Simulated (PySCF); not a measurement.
**One shape, several levels: quartet OH**

We compute a comparison of 6 runs (UHF/STO-3G, UHF/3-21G, UB3LYP/6-31G*, U-wB97X/aug-cc-pVTZ, UB2PLYP/aug-cc-pVTZ, UBHLYP/aug-cc-pVTZ) of quartet OH. The job is set up through a Python script.

The results are computed with PySCF 2.14.0.

2 further runs of the same task are left out: 1 that didn't finish, 1 set aside as unsound or not needed.

**Experimental background.**

The best established values for the free radical concern the A ²Σ⁺–X ²Π transition. Comb-referenced laser-induced fluorescence on a cold molecular beam puts the v = 0 origin of A at 971954529.2 MHz for ¹⁶OH and at 973940524.8 MHz for ¹⁶OD, the latter with errors of 0.021 and 0.062 MHz [1]. These are origins of an effective Hamiltonian written in N². The stretch is softer in A than in X, so zero-point energy lowers the origin by roughly 280 cm⁻¹ in OH and 200 cm⁻¹ in OD relative to the difference between the potential minima.

For OD, a fit to earlier term values gives 32528.873 cm⁻¹, counted from the lowest X level [2]. This is about 42 cm⁻¹ above the beam value because the zero of energy differs.

The rotational constants of A (v = 0) are 508601.5809 ± 0.0053 MHz for OH and 271124.841 ± 0.013 MHz for OD [1]. For X (v = 0), a global fit from earlier work gives 555661.4693 and 296158.6891 MHz [1], while another set based on earlier data has 18.5504 and 9.8831 cm⁻¹ [2]. The two OH values differ by about 0.016 cm⁻¹, probably through the form of the Hamiltonian. The spin-orbit constant of X in OH, also from earlier data, is −139.0746 cm⁻¹ [2].

Hyperfine constants of A (v = 0) come from fits that join the beam lines to earlier splittings. For the proton, b_F is 772.077 ± 0.026 MHz and c is 161.732 ± 0.068 MHz; for the deuteron they are 118.468 ± 0.020 and 24.863 ± 0.056 MHz, with eQq₀ = 0.277 ± 0.026 MHz [1]. The ratios of H to D, near 6.5, are those expected from the nuclear moments.

The D ²Σ⁻ state was measured by vacuum-ultraviolet Fourier-transform absorption in discharges through water vapour and helium. Counted from the lowest X level, its v = 0 and v = 1 origins are 81798.3457 ± 0.0084 and 84361.745 ± 0.033 cm⁻¹ in OH, and 81904.8700 ± 0.0092 and 83813.5024 ± 0.0059 cm⁻¹ in OD [2]. The vibrational intervals are thus 2563.40 and 1908.63 cm⁻¹. In OD, B is 8.22893 ± 0.00045 cm⁻¹ for v = 0 and 8.0568 ± 0.0059 cm⁻¹ for v = 1 [2].

Matrix values are less direct. The OH stretch lies at 3548.5 cm⁻¹ in irradiated, carbon-doped solid argon at 10 K [4]. A harmonic frequency for the free radical should be roughly 190 cm⁻¹ higher, mostly through anharmonicity, with some 20 cm⁻¹ due to the matrix. In solid neon at 7 K, OH from photolysed trace water shows sharp lines at 308 and 283 nm [3], which match the 0–0 and 1–0 bands of A–X.

The most doubtful value for structural comparison is B = 15.201 ± 0.014 cm⁻¹ for D (v = 0) in OH, a locally perturbed level fitted with higher-order terms [2]. It is about two per cent below what mass scaling from OD gives.

Sources

[1] "Precision spectra of $A\, ^2\Sigma^+,v'=0 \leftarrow X\, ^2\Pi_{3/2},v''=0,J''=3/2$ transitions in $^{16}$OH and $^{16}$OD" (2018, arXiv:1805.10194)
[2] "High-resolution one-photon absorption spectroscopy of the $D\,{}^2\Sigma^- \leftarrow X\,{}^2\Pi$ system of radical OH and OD" (2017, arXiv:1709.02509)
[3] "Can neutral and ionized PAHs be carriers of the UV extinction bump and the diffuse interstellar bands?" (2011, arXiv:1108.2972)
[4] "Laboratory experiments on the low temperature formation of carbonaceous grains in the ISM" (2017, arXiv:1710.08445)

The runs below aren't set against these values.

## Step 1: The system as given

OH: 2 atoms, total charge 0, spin state quartet. SMILES of the parent species: `[OH]`. Geometry: relaxed at PBE0-D4/def2-TZVP. That shape belongs to the parent species and isn't relaxed for this state.

Bond lengths: O1–H2 0.973 Å.

## Step 2: A single-point energy at UHF/STO-3G (run 1)

Contents of mol.xyz:

```xyz
2
HO
O      0.415880    -0.133150     0.214550
H     -0.415880     0.133150    -0.214550
```

Contents of calc.py:

```python
from pyscf import gto, scf

mol = gto.M(
    atom='mol.xyz',
    max_memory=1860,
    verbose=3,
    basis='sto-3g',
    spin=3,
)

hf = scf.UHF(mol)
hf.conv_tol = 1e-10
hf.kernel()
if not hf.converged:
    hf = hf.newton().run(hf.mo_coeff, hf.mo_occ)

etot = hf.e_tot
print('Final energy', etot)
```

Command:

```bash
OMP_NUM_THREADS=1 python calc.py
```

The log of the run:

```text
converged SCF energy = -73.9971839756338  <S^2> = 3.75  2S+1 = 4
Final energy -73.99718397563376
```

Wall time 0.85 s (1 thread of Arm Neoverse N1, shared host); peak memory 0.099 GiB.

## Step 3: A single-point energy at UHF/3-21G (run 2)

Contents of calc.py:

```python
from pyscf import gto, scf

mol = gto.M(
    atom='''
O        0.415880      -0.133150       0.214550
H       -0.415880       0.133150      -0.214550
''',
    verbose=4,
    max_memory=1860,
    spin=3,
    basis='3-21g',
)

calc0 = scf.UHF(mol)
calc0.conv_tol = 1e-10
calc0.kernel()
if not calc0.converged:
    calc0 = calc0.newton().run(calc0.mo_coeff, calc0.mo_occ)

e_tot = calc0.e_tot
print(f'total energy: {e_tot:.8f} hartree')
```

Command:

```bash
OMP_NUM_THREADS=1 python calc.py
```

The log of the run:

```text
PySCF version 2.14.0

[INPUT] num. atoms = 2
[INPUT] num. electrons = 9
[INPUT] charge = 0
[INPUT] spin (= nelec alpha-beta = 2S) = 3
[INPUT] symmetry False subgroup None
[INPUT] Mole.unit = angstrom
[INPUT] Symbol           X                Y                Z      unit          X                Y                Z       unit  Magmom
[INPUT]  1 O      0.415880000000  -0.133150000000   0.214550000000 AA    0.785899300684  -0.251617033486   0.405440740025 Bohr   0.0
[INPUT]  2 H     -0.415880000000   0.133150000000  -0.214550000000 AA   -0.785899300684   0.251617033486  -0.405440740025 Bohr   0.0

nuclear repulsion = 4.35057424174363
number of shells = 7
number of NR pGTOs = 18
number of NR cGTOs = 11
basis = 3-21g
ecp = {}

******** <class 'pyscf.scf.uhf.UHF'> ********
method = UHF
initial guess = minao
damping factor = 0
level_shift factor = 0
DIIS = <class 'pyscf.scf.diis.CDIIS'>
diis_start_cycle = 1
diis_space = 8
diis_damp = 0
SCF conv_tol = 1e-10
SCF conv_tol_grad = None
SCF max_cycles = 50
direct_scf = True
direct_scf_tol = 1e-13
number electrons alpha = 6  beta = 3
Set gradient conv threshold to 1e-05
init E= -74.5684876342075
[... the frontier-level lines of each cycle are left out ...]


cycle= 1 E= -74.6648906820434  delta_E= -0.0964  |g|= 0.311  |ddm|= 2.73
cycle= 2 E= -74.7035165182674  delta_E= -0.0386  |g|= 0.0922  |ddm|= 0.379
cycle= 3 E= -74.705999346961  delta_E= -0.00248  |g|= 0.0192  |ddm|= 0.0643
cycle= 4 E= -74.7062265549664  delta_E= -0.000227  |g|= 0.00225  |ddm|= 0.0264
cycle= 5 E= -74.7062297176606  delta_E= -3.16e-06  |g|= 0.000434  |ddm|= 0.0029
cycle= 6 E= -74.7062298827517  delta_E= -1.65e-07  |g|= 9.43e-05  |ddm|= 0.000611
cycle= 7 E= -74.706229892769  delta_E= -1e-08  |g|= 1.87e-05  |ddm|= 0.000169
cycle= 8 E= -74.7062298931085  delta_E= -3.39e-10  |g|= 2.25e-06  |ddm|= 3.39e-05
cycle= 9 E= -74.7062298931125  delta_E= -4.08e-12  |g|= 2.52e-07  |ddm|= 4.19e-06
Extra cycle  E= -74.7062298931126  delta_E= -2.84e-14  |g|= 9.31e-08  |ddm|= 5.18e-07
converged SCF energy = -74.7062298931126  <S^2> = 3.7536081  2S+1 = 4.0018036
total energy: -74.70622989 hartree
```

Run time: 0.99 s. Hardware: 1 thread of Arm Neoverse N1, shared host; peak memory 0.098 GiB.

Run 3 isn't shown in full; the table further down has it.

## Step 4: A single-point energy at U-wB97X/aug-cc-pVTZ (run 4)

Contents of job.py:

```python
from pyscf import gto, dft

molecule = gto.M(
    atom='''
O    0.415880  -0.133150   0.214550
H   -0.415880   0.133150  -0.214550
''',
    verbose=4,
    max_memory=1860,
    spin=3,
    basis='aug-cc-pvtz',
)

mf = dft.UKS(molecule, xc='wb97x')
mf.conv_tol = 1e-10
mf.grids.level = 5
mf.kernel()
if not mf.converged:
    mf = mf.newton().run(mf.mo_coeff, mf.mo_occ)

e_final = mf.e_tot
print('E(%s) = %.9f' % ('WB97X', e_final))
```

Command:

```bash
OMP_NUM_THREADS=1 python job.py
```

The log of the run:

```text
PySCF version 2.14.0

[INPUT] num. atoms = 2
[INPUT] num. electrons = 9
[INPUT] charge = 0
[INPUT] spin (= nelec alpha-beta = 2S) = 3
[INPUT] symmetry False subgroup None
[INPUT] Mole.unit = angstrom
[INPUT] Symbol           X                Y                Z      unit          X                Y                Z       unit  Magmom
[INPUT]  1 O      0.415880000000  -0.133150000000   0.214550000000 AA    0.785899300684  -0.251617033486   0.405440740025 Bohr   0.0
[INPUT]  2 H     -0.415880000000   0.133150000000  -0.214550000000 AA   -0.785899300684   0.251617033486  -0.405440740025 Bohr   0.0

nuclear repulsion = 4.35057424174363
number of shells = 22
number of NR pGTOs = 83
number of NR cGTOs = 69
basis = aug-cc-pvtz
ecp = {}

[... 33 lines left out ...]
[... the frontier-level lines of each cycle are left out ...]
[... 5 lines left out ...]
[... 5 lines left out ...]
[... 5 lines left out ...]
[... 5 lines left out ...]
[... 5 lines left out ...]
[... 5 lines left out ...]
[... 5 lines left out ...]

cycle= 8 E= -75.4603290089866  delta_E= -6.91e-07  |g|= 8.59e-05  |ddm|= 0.00457


cycle= 9 E= -75.4603290400892  delta_E= -3.11e-08  |g|= 1.88e-05  |ddm|= 0.00077


cycle= 10 E= -75.4603290413905  delta_E= -1.3e-09  |g|= 3.99e-06  |ddm|= 0.000146


cycle= 11 E= -75.4603290414382  delta_E= -4.77e-11  |g|= 7.55e-07  |ddm|= 2.12e-05


Extra cycle  E= -75.4603290414389  delta_E= -6.96e-13  |g|= 3.82e-07  |ddm|= 2.82e-06
converged SCF energy = -75.4603290414389  <S^2> = 3.7542983  2S+1 = 4.0021486
E(WB97X) = -75.460329041
```

Run time: 9.6 s. Hardware: 1 thread of Arm Neoverse N1, shared host; peak memory 0.32 GiB.

Run 5 isn't shown in full; the table further down has it.

## Step 5: The energy at UBHLYP/aug-cc-pVTZ (run 6)

Contents of calc.py:

```python
from pyscf import gto, dft

system = gto.M(
    atom='''
O      0.785899    -0.251617     0.405441
H     -0.785899     0.251617    -0.405441
''',
    basis='aug-cc-pvtz',
    unit='bohr',
    max_memory=1860,
    spin=3,
    verbose=3,
)

mf = dft.UKS(system, xc='bhandhlyp')
mf.conv_tol = 1e-10
mf.grids.level = 5
mf.kernel()
if not mf.converged:
    mf = mf.newton().run(mf.mo_coeff, mf.mo_occ)

etot = mf.e_tot
print('Final energy', etot)
```

Command:

```bash
OMP_NUM_THREADS=1 python calc.py
```

The log of the run:

```text
WARN: HOMO -0.00555741137315025 >= LUMO -0.417403765032665

WARN: HOMO -0.183381551232197 >= LUMO -0.479615496270332

WARN: HOMO -0.15703317721127 >= LUMO -0.305799366404258

WARN: HOMO -0.150112865258389 >= LUMO -0.268180534511684

WARN: HOMO -0.150242684821272 >= LUMO -0.264059046572738

WARN: HOMO -0.14968273121962 >= LUMO -0.26329390583042

WARN: HOMO -0.14955188998545 >= LUMO -0.262770090495506

WARN: HOMO -0.149541966327851 >= LUMO -0.262696167921025

WARN: HOMO -0.149539111850471 >= LUMO -0.262693560837729

WARN: HOMO -0.149538742377255 >= LUMO -0.262691364507952

WARN: HOMO -0.149538663368848 >= LUMO -0.262691189297568

converged SCF energy = -75.4649326152163  <S^2> = 3.7544158  2S+1 = 4.0022073
Final energy -75.46493261521628
```

It took 7.5 s on 1 thread of Arm Neoverse N1, shared host; peak memory 0.32 GiB.

## Step 6: All runs side by side

```
run                                level  integration grid  frozen core orbitals  energy (Eh)  dipole moment (D)   ⟨S²⟩  wall time
  1                           UHF/STO-3G                 –                     –   -73.997184               1.30  3.750     0.85 s
  2                            UHF/3-21G                 –                     –   -74.706230               2.14  3.754     0.99 s
  3  UB3LYP/6-31G* (spherical functions)                 5                     –   -75.411569               2.62  3.752      2.7 s
  4                  U-wB97X/aug-cc-pVTZ                 5                     –   -75.460329               3.32  3.754      9.6 s
  5                  UB2PLYP/aug-cc-pVTZ                 5                     1   -75.441629               2.97  3.755      8.4 s
  6                   UBHLYP/aug-cc-pVTZ                 5                     –   -75.464933               2.91  3.754      7.5 s
```

## Step 7: Outcome

```
                                 quantity         value
                      run 6: total energy  -75.46493 Eh
                     run 6: dipole moment        2.91 D
run 6: HOMO energy (highest over α and β)      -4.07 eV
                              run 6: ⟨S²⟩         3.754
```

What this shows: The dipole moment (its size) runs from 1.30 D (UHF/STO-3G) to 3.32 D (U-wB97X/aug-cc-pVTZ). The two ends differ in method and basis. Totals of different functionals can't be ranked against each other. In run 1 the basis is minimal, so the values are rough. All runs together took 30 s, the longest 9.6 s.
